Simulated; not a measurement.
## Ni3S4, first-principles data

Ni$_{3}$S$_{4}$:
```xyz
14
Lattice="0.0000 4.6978 4.6978 4.6978 0.0000 4.6978 4.6978 4.6978 0.0000" Properties=species:S:1:pos:R:3 pbc="T T T"
Ni     3.5233     3.5233     5.8722
Ni     3.5233     5.8722     3.5233
Ni     5.8722     5.8722     5.8722
Ni     5.8722     3.5233     3.5233
Ni     2.3489     2.3489     2.3489
Ni     0.0000     0.0000     0.0000
S      8.1439     8.1439     8.1439
S      3.6006     5.7950     5.7950
S      5.9495     5.9495     8.1439
S      5.7950     3.6006     5.7950
S      8.1439     5.9495     5.9495
S      3.6006     3.6006     3.6006
S      5.9495     8.1439     5.9495
S      5.7950     5.7950     3.6006
```

Space group Fd-3m (No. 227); conventional cell a = 9.396 Å, b = 9.396 Å, c = 9.396 Å, α = 90.00°, β = 90.00°, γ = 90.00°.

Method: the unnamed program at the r²SCAN level (PAW). Geometry: relaxed at this level of theory. Other levels are named where they apply.

Cell and energy:

```
Quantity                                                      Result
-----------------------------------------------------  -------------
Volume per atom                                             14.81 Å³
Density                                                   4.87 g/cm³
Formation energy from the elements (no fitted shifts)  -0.48 eV/atom
```

Electronic structure:

```
Property                                                                     Value
------------------------------------  --------------------------------------------
Electronic character                                             metallic (no gap)
Density of states at the Fermi level  0.60 states/eV per atom (mean over ±0.08 eV)
```

Measured values beside these (the calculation is for a static lattice, so differences also hold thermal and zero-point effects unless the basis says static lattice):

| quantity | measured | r²SCAN | basis and source |
|---|---|---|---|
| ΔH_f (eV/atom) | -0.45 | -0.48 | room temperature; 298 K; as given in Amanda Wang, Ryan Kingsbury, Matthew McDermott et al., Scientific Reports (2021), doi:10.1038/s41598-021-94550-5 |

The workflow started from a Materials Project entry (that database holds measured and hypothetical structures alike); the Crystallography Open Database files this formula in space group No. 227, but the cells were not matched. Whether it is the stable phase at ambient conditions was not checked. The r²SCAN relaxation kept the symmetry of its start; its stability against distortions is not shown here. The run is not spin-polarised. The references are the lowest solids computed at this level, not always the standard phases.

Potentials: the earlier of the program's two PAW sets. The files were generated under PBE; for other functionals the program regenerates the frozen cores, and for LDA and PBEsol the local potential too.
